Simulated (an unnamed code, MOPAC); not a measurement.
Process, species as SMILES: [CH2]O (CH3O) → [O]C (CH3O)

Wanted: isomerisation energy (enthalpy at 298 K), in kcal/mol. Terms: UHF or UKS for open shells; spin-orbit terms left out; PM7 with its own dispersion and hydrogen-bond terms; non-relativistic; dispersion terms only where a functional's name holds one; six Cartesian d functions in 6-31G* and its kin unless marked 5d. First-principles rows: single points at B3LYP-D3(BJ) geometries (unnamed code), with unscaled harmonic terms from B3LYP/6-31G* at its own minima. Semi-empirical rows: MOPAC heats of formation at their own minima for 298 K.

```csv
species,coefficient,"E at B3LYP/6-31G* (unnamed code), Eh","E at B3LYP/def2-TZVPD (unnamed code), Eh","H(298 K) - E, kcal/mol","heat of formation at PM7 (MOPAC), kcal/mol"
[CH2]O (CH3O),-1,-115.05178,-115.11579,26.19,-21.31
C[O] (CH3O),+1,-115.05039,-115.10524,25.55,-2.60
```

Measured values: Active Thermochemical Tables 1.112 (ions: stationary electron), as tabulated in the package chemicals; G2/97 table in ASE (Curtiss et al.); they hold spin-orbit and core effects, anharmonicity.  Value to compare with, the measured value: 7.9 kcal/mol. This is an older value, and newer thermochemistry puts it somewhat higher, which would make the B3LYP errors larger in size and PM7's smaller. 1 Eh = 627.5095 kcal/mol.

Work the quantity out at each level, and compare with the measured value.


- B3LYP/6-31G*: the sum of coefficient times E is 0.00139 Eh, or 0.87 kcal/mol; the thermal terms add -0.64. Result: 0.2 kcal/mol. Its error against the measured value is -7.7 kcal/mol.
- B3LYP/def2-TZVPD: the sum of coefficient times E is 0.01055 Eh, or 6.62 kcal/mol; the thermal terms add -0.64. Result: 6.0 kcal/mol. Its error against the measured value is -1.9 kcal/mol.
- PM7: the sum of coefficient times heat of formation is 18.71 kcal/mol; it needs no thermal term. Its error against the measured value is 10.8 kcal/mol.
